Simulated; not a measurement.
**SiPH2 (quartet): wB97M-V, B2PLYP over vertical spin and charge gaps, def2-QZVPP**

How well do these functionals follow the top wave-function level for SiPH2 (quartet) over vertical spin and charge gaps?

Method: def2-QZVPP, all electrons in the functionals, frozen cores in the correlation of double hybrids and RPA; program: unnamed code, Gaussian basis.

Plan: wB97M-V, B2PLYP, at charge 0, quartet; charge 0, doublet; charge 0, sextet; charge 1, triplet; charge 1, quintet.

### Step 1. What is computed

The geometry is a PBE0/def2-TZVP stationary point (not a proven minimum).

4 atoms, charge 0, spin multiplicity 4.

Atoms are counted from 1 here; the program's logs count them from 0.

Bond lengths: Si1–P2 2.275 Å, Si1–H3 1.499 Å, P2–H4 1.427 Å. Angles: P2–Si1–H3 115.3°, Si1–P2–H4 96.5°.

No dispersion term is added; wB97M-V holds VV10 nonlocal correlation.

The geometry shown and the zero of energy belong to the point charge 0, quartet. The yardstick, UCCSD(T), and other wave-function levels (R restricted, U unrestricted, valence and pair active spaces) come from earlier runs.

### Step 2. wB97M-V, charge 0, quartet

in.yaml

```yaml
crystal:
  periodic: [false, false, false]
  atoms:
    - {symbol: Si, position_ang: [-0.059994, -0.083342, 1.179230]}
    - {symbol: P, position_ang: [0.000332, 0.090462, -1.088224]}
    - {symbol: H, position_ang: [0.995175, 0.691262, 1.910267]}
    - {symbol: H, position_ang: [0.666308, -1.148881, -1.327757]}
basis:
  gaussian: {orbitals: "def2-QZVPP.json"}
magnetization: {spin_polarized: true, initial_magnetization: 3}
hamiltonian: {xc: {name: wB97M-V}}
output: {orbitals: {seedname: orbitals}}
```

Started as:

```sh
dft run in.yaml --threads 1 --pin off --events-out ev --progress --plain --max-ram 2393MiB
```

What it wrote:

```text
Functional definition: wB97M-V
  name "wB97M-V"
  cite "Mardirossian & Head-Gordon, J. Chem. Phys. 144, 214110 (2016) doi:10.1063/1.4952647"
  cite "Becke, J. Chem. Phys. 107, 8554 (1997) doi:10.1063/1.475007"
  cite "Vydrov & Van Voorhis, J. Chem. Phys. 133, 244103 (2010) doi:10.1063/1.3521275"
  # Of w^i u^j: cxij and so on, Table III.
  parameter omega = 0.3/bohr
  parameter cx = 0.15
  parameter cx01 = 1.007
  parameter cx10 = 0.259
  parameter css00 = 0.443
  parameter css04 = -1.437
  parameter css10 = -4.535
  parameter css20 = -3.390
  parameter css43 = 4.278
  parameter cos00 = 1.000
  parameter cos10 = 1.358
  parameter cos20 = 2.924
  parameter cos21 = -8.812
  parameter cos60 = -1.390
  parameter cos61 = 9.142
  parameter b = 6.0
  parameter c = 0.01
  gx(w, u) = 1 - cx + cx01*u + cx10*w
  gss(w, u) = css00 + css04*u^4 + css10*w + css20*w^2 + css43*w^4*u^3
  gos(w, u) = cos00 + cos10*w + (cos20 + cos21*u)*w^2 + (cos60 + cos61*u)*w^6
  exchange = spin_sum(e_x_unif_sr(omega)*gx(b97_w, b97_u_x)) + cx*exact_x_sr(omega) + exact_x_lr(omega)
  correlation = spin_sum(e_c_pw_mod_same_spin*gss(b97_w, b97_u_same))
      + integral(e_c_pw_mod_opposite_spin*gos(b97_w_opposite, b97_u_opposite)) + vv10(b, c)
827 factors; their error is unknown
181 factors; integrals over basis functions are off by at most 2.1e-5 eV
mean field evaluation 1: about -17194.1970 eV, gradient 6.2e0 eV
mean field evaluation 2: about -17194.5679 eV, gradient 1.9e0 eV
mean field evaluation 4: about -17194.6483 eV, gradient 4.4e-1 eV
mean field evaluation 8: about -17194.6627 eV, gradient 7.1e-2 eV
mean field evaluation 16: about -17194.6737 eV, gradient 1.5e-3 eV
mean field -17194.67370837 eV, -631.8926038143 hartree, gradient 5.0e-5 eV, S^2 3.754698; 0 other end points of the search recorded, 0 dependent functions left out
reference -17194.67375237 eV, -631.8926054311 hartree; 17, 14 occupied and 183, 186 virtual orbitals, 827 factors
Total energy: -17194.67375237 eV, -631.8926054311 hartree
```

Run time: 19 s. Hardware: 1 thread of Intel Xeon Platinum 8259CL at 2.50GHz, shared host; peak memory 0.56 GiB.

From the report: ⟨S²⟩ of the determinant 3.755 (pure quartet: 3.75).

### Step 3. wB97M-V, charge 0, doublet

Edit in.yaml of step 2 so:

```diff
@@ -9,3 +9,3 @@
   gaussian: {orbitals: "def2-QZVPP.json"}
-magnetization: {spin_polarized: true, initial_magnetization: 3}
+magnetization: {spin_polarized: true, initial_magnetization: 1}
 hamiltonian: {xc: {name: wB97M-V}}
```

Launched as before.

What it wrote:

```text
Functional definition: wB97M-V
  name "wB97M-V"
  cite "Mardirossian & Head-Gordon, J. Chem. Phys. 144, 214110 (2016) doi:10.1063/1.4952647"
  cite "Becke, J. Chem. Phys. 107, 8554 (1997) doi:10.1063/1.475007"
  cite "Vydrov & Van Voorhis, J. Chem. Phys. 133, 244103 (2010) doi:10.1063/1.3521275"
  # Of w^i u^j: cxij and so on, Table III.
  parameter omega = 0.3/bohr
  parameter cx = 0.15
  parameter cx01 = 1.007
  parameter cx10 = 0.259
  parameter css00 = 0.443
  parameter css04 = -1.437
  parameter css10 = -4.535
  parameter css20 = -3.390
  parameter css43 = 4.278
  parameter cos00 = 1.000
  parameter cos10 = 1.358
  parameter cos20 = 2.924
  parameter cos21 = -8.812
  parameter cos60 = -1.390
  parameter cos61 = 9.142
  parameter b = 6.0
  parameter c = 0.01
  gx(w, u) = 1 - cx + cx01*u + cx10*w
  gss(w, u) = css00 + css04*u^4 + css10*w + css20*w^2 + css43*w^4*u^3
  gos(w, u) = cos00 + cos10*w + (cos20 + cos21*u)*w^2 + (cos60 + cos61*u)*w^6
  exchange = spin_sum(e_x_unif_sr(omega)*gx(b97_w, b97_u_x)) + cx*exact_x_sr(omega) + exact_x_lr(omega)
  correlation = spin_sum(e_c_pw_mod_same_spin*gss(b97_w, b97_u_same))
      + integral(e_c_pw_mod_opposite_spin*gos(b97_w_opposite, b97_u_opposite)) + vv10(b, c)
827 factors; their error is unknown
181 factors; integrals over basis functions are off by at most 2.1e-5 eV
mean field evaluation 1: about -17194.4236 eV, gradient 1.1e1 eV
mean field evaluation 2: about -17194.7823 eV, gradient 1.2e1 eV
mean field evaluation 4: about -17195.6640 eV, gradient 8.1e-1 eV
mean field evaluation 8: about -17195.7353 eV, gradient 2.1e-1 eV
mean field evaluation 16: about -17195.7511 eV, gradient 8.4e-3 eV
mean field evaluation 32: about -17195.7511 eV, gradient 8.2e-5 eV
mean field -17195.75111032 eV, -631.9321976055 hartree, gradient 3.6e-5 eV, S^2 0.766758; 4 other end points of the search recorded, 0 dependent functions left out
reference -17195.75115538 eV, -631.9321992615 hartree; 16, 15 occupied and 184, 185 virtual orbitals, 827 factors
Total energy: -17195.75115538 eV, -631.9321992615 hartree
```

Run time: 51 s. Hardware: 1 thread of Intel Xeon Platinum 8259CL at 2.50GHz, shared host; peak memory 0.72 GiB.

From the report: ⟨S²⟩ of the determinant 0.767 (pure doublet: 0.75).

From charge 0, quartet: -1.077 eV.

### Step 4. wB97M-V, charge 0, sextet

Edit in.yaml of step 3 so:

```diff
@@ -9,3 +9,3 @@
   gaussian: {orbitals: "def2-QZVPP.json"}
-magnetization: {spin_polarized: true, initial_magnetization: 1}
+magnetization: {spin_polarized: true, initial_magnetization: 5}
 hamiltonian: {xc: {name: wB97M-V}}
```

Same command.

What it wrote:

```text
Functional definition: wB97M-V
  name "wB97M-V"
  cite "Mardirossian & Head-Gordon, J. Chem. Phys. 144, 214110 (2016) doi:10.1063/1.4952647"
  cite "Becke, J. Chem. Phys. 107, 8554 (1997) doi:10.1063/1.475007"
  cite "Vydrov & Van Voorhis, J. Chem. Phys. 133, 244103 (2010) doi:10.1063/1.3521275"
  # Of w^i u^j: cxij and so on, Table III.
  parameter omega = 0.3/bohr
  parameter cx = 0.15
  parameter cx01 = 1.007
  parameter cx10 = 0.259
  parameter css00 = 0.443
  parameter css04 = -1.437
  parameter css10 = -4.535
  parameter css20 = -3.390
  parameter css43 = 4.278
  parameter cos00 = 1.000
  parameter cos10 = 1.358
  parameter cos20 = 2.924
  parameter cos21 = -8.812
  parameter cos60 = -1.390
  parameter cos61 = 9.142
  parameter b = 6.0
  parameter c = 0.01
  gx(w, u) = 1 - cx + cx01*u + cx10*w
  gss(w, u) = css00 + css04*u^4 + css10*w + css20*w^2 + css43*w^4*u^3
  gos(w, u) = cos00 + cos10*w + (cos20 + cos21*u)*w^2 + (cos60 + cos61*u)*w^6
  exchange = spin_sum(e_x_unif_sr(omega)*gx(b97_w, b97_u_x)) + cx*exact_x_sr(omega) + exact_x_lr(omega)
  correlation = spin_sum(e_c_pw_mod_same_spin*gss(b97_w, b97_u_same))
      + integral(e_c_pw_mod_opposite_spin*gos(b97_w_opposite, b97_u_opposite)) + vv10(b, c)
827 factors; their error is unknown
181 factors; integrals over basis functions are off by at most 2.1e-5 eV
mean field evaluation 1: about -17187.7368 eV, gradient 9.8e0 eV
mean field evaluation 2: about -17188.3668 eV, gradient 5.3e0 eV
mean field evaluation 4: about -17188.5648 eV, gradient 6.2e-1 eV
mean field evaluation 8: about -17188.5974 eV, gradient 1.8e-1 eV
mean field evaluation 16: about -17188.6166 eV, gradient 2.2e-2 eV
mean field evaluation 32: about -17188.6167 eV, gradient 2.7e-5 eV
mean field -17188.61670838 eV, -631.6700131699 hartree, gradient 2.7e-5 eV, S^2 8.754255; 4 other end points of the search recorded, 0 dependent functions left out
reference -17188.61674823 eV, -631.6700146346 hartree; 18, 13 occupied and 182, 187 virtual orbitals, 827 factors
Total energy: -17188.61674823 eV, -631.6700146346 hartree
```

It took 49 s on 1 thread of Intel Xeon Platinum 8259CL at 2.50GHz, shared host; peak memory 0.71 GiB.

From the report: ⟨S²⟩ of the determinant 8.754 (pure sextet: 8.75).

From charge 0, quartet: +6.057 eV.

### Step 5. wB97M-V, charge 1, triplet

Edit in.yaml of step 4 so:

```diff
@@ -9,3 +9,4 @@
   gaussian: {orbitals: "def2-QZVPP.json"}
-magnetization: {spin_polarized: true, initial_magnetization: 5}
+total_charge: 1
+magnetization: {spin_polarized: true, initial_magnetization: 2}
 hamiltonian: {xc: {name: wB97M-V}}
```

Same command.

What it wrote:

```text
Functional definition: wB97M-V
  name "wB97M-V"
  cite "Mardirossian & Head-Gordon, J. Chem. Phys. 144, 214110 (2016) doi:10.1063/1.4952647"
  cite "Becke, J. Chem. Phys. 107, 8554 (1997) doi:10.1063/1.475007"
  cite "Vydrov & Van Voorhis, J. Chem. Phys. 133, 244103 (2010) doi:10.1063/1.3521275"
  # Of w^i u^j: cxij and so on, Table III.
  parameter omega = 0.3/bohr
  parameter cx = 0.15
  parameter cx01 = 1.007
  parameter cx10 = 0.259
  parameter css00 = 0.443
  parameter css04 = -1.437
  parameter css10 = -4.535
  parameter css20 = -3.390
  parameter css43 = 4.278
  parameter cos00 = 1.000
  parameter cos10 = 1.358
  parameter cos20 = 2.924
  parameter cos21 = -8.812
  parameter cos60 = -1.390
  parameter cos61 = 9.142
  parameter b = 6.0
  parameter c = 0.01
  gx(w, u) = 1 - cx + cx01*u + cx10*w
  gss(w, u) = css00 + css04*u^4 + css10*w + css20*w^2 + css43*w^4*u^3
  gos(w, u) = cos00 + cos10*w + (cos20 + cos21*u)*w^2 + (cos60 + cos61*u)*w^6
  exchange = spin_sum(e_x_unif_sr(omega)*gx(b97_w, b97_u_x)) + cx*exact_x_sr(omega) + exact_x_lr(omega)
  correlation = spin_sum(e_c_pw_mod_same_spin*gss(b97_w, b97_u_same))
      + integral(e_c_pw_mod_opposite_spin*gos(b97_w_opposite, b97_u_opposite)) + vv10(b, c)
827 factors; their error is unknown
181 factors; integrals over basis functions are off by at most 2.1e-5 eV
mean field evaluation 1: about -17186.0261 eV, gradient 1.3e1 eV
mean field evaluation 2: about -17186.8450 eV, gradient 8.8e0 eV
mean field evaluation 4: about -17187.2333 eV, gradient 5.3e-1 eV
mean field evaluation 8: about -17187.2524 eV, gradient 1.0e-1 eV
mean field evaluation 16: about -17187.2529 eV, gradient 1.7e-3 eV
mean field -17187.25294079 eV, -631.6198956355 hartree, gradient 6.3e-5 eV, S^2 2.008773; 2 other end points of the search recorded, 0 dependent functions left out
reference -17187.25298854 eV, -631.6198973903 hartree; 16, 14 occupied and 184, 186 virtual orbitals, 827 factors
Total energy: -17187.25298854 eV, -631.6198973903 hartree
```

Wall time 22 s (1 thread of Intel Xeon Platinum 8259CL at 2.50GHz, shared host); peak memory 0.55 GiB.

From the report: ⟨S²⟩ of the determinant 2.009 (pure triplet: 2.00).

From charge 0, quartet: +7.421 eV.

### Step 6. wB97M-V, charge 1, quintet

Edit in.yaml of step 5 so:

```diff
@@ -10,3 +10,3 @@
 total_charge: 1
-magnetization: {spin_polarized: true, initial_magnetization: 2}
+magnetization: {spin_polarized: true, initial_magnetization: 4}
 hamiltonian: {xc: {name: wB97M-V}}
```

Launched as before.

What it wrote:

```text
Functional definition: wB97M-V
  name "wB97M-V"
  cite "Mardirossian & Head-Gordon, J. Chem. Phys. 144, 214110 (2016) doi:10.1063/1.4952647"
  cite "Becke, J. Chem. Phys. 107, 8554 (1997) doi:10.1063/1.475007"
  cite "Vydrov & Van Voorhis, J. Chem. Phys. 133, 244103 (2010) doi:10.1063/1.3521275"
  # Of w^i u^j: cxij and so on, Table III.
  parameter omega = 0.3/bohr
  parameter cx = 0.15
  parameter cx01 = 1.007
  parameter cx10 = 0.259
  parameter css00 = 0.443
  parameter css04 = -1.437
  parameter css10 = -4.535
  parameter css20 = -3.390
  parameter css43 = 4.278
  parameter cos00 = 1.000
  parameter cos10 = 1.358
  parameter cos20 = 2.924
  parameter cos21 = -8.812
  parameter cos60 = -1.390
  parameter cos61 = 9.142
  parameter b = 6.0
  parameter c = 0.01
  gx(w, u) = 1 - cx + cx01*u + cx10*w
  gss(w, u) = css00 + css04*u^4 + css10*w + css20*w^2 + css43*w^4*u^3
  gos(w, u) = cos00 + cos10*w + (cos20 + cos21*u)*w^2 + (cos60 + cos61*u)*w^6
  exchange = spin_sum(e_x_unif_sr(omega)*gx(b97_w, b97_u_x)) + cx*exact_x_sr(omega) + exact_x_lr(omega)
  correlation = spin_sum(e_c_pw_mod_same_spin*gss(b97_w, b97_u_same))
      + integral(e_c_pw_mod_opposite_spin*gos(b97_w_opposite, b97_u_opposite)) + vv10(b, c)
827 factors; their error is unknown
181 factors; integrals over basis functions are off by at most 2.1e-5 eV
mean field evaluation 1: about -17183.7624 eV, gradient 1.0e1 eV
mean field evaluation 2: about -17184.3169 eV, gradient 4.6e0 eV
mean field evaluation 4: about -17184.4165 eV, gradient 3.8e-1 eV
mean field evaluation 8: about -17184.4334 eV, gradient 8.6e-2 eV
mean field evaluation 16: about -17184.4336 eV, gradient 6.4e-4 eV
mean field -17184.43357100 eV, -631.5162857069 hartree, gradient 1.4e-5 eV, S^2 6.004282; 0 other end points of the search recorded, 0 dependent functions left out
reference -17184.43361831 eV, -631.5162874455 hartree; 17, 13 occupied and 183, 187 virtual orbitals, 827 factors
Total energy: -17184.43361831 eV, -631.5162874455 hartree
```

Wall time 21 s (1 thread of Intel Xeon Platinum 8259CL at 2.50GHz, shared host); peak memory 0.55 GiB.

From the report: ⟨S²⟩ of the determinant 6.004 (pure quintet: 6.00).

From charge 0, quartet: +10.240 eV.

(Part 1 of 2 ends here.)
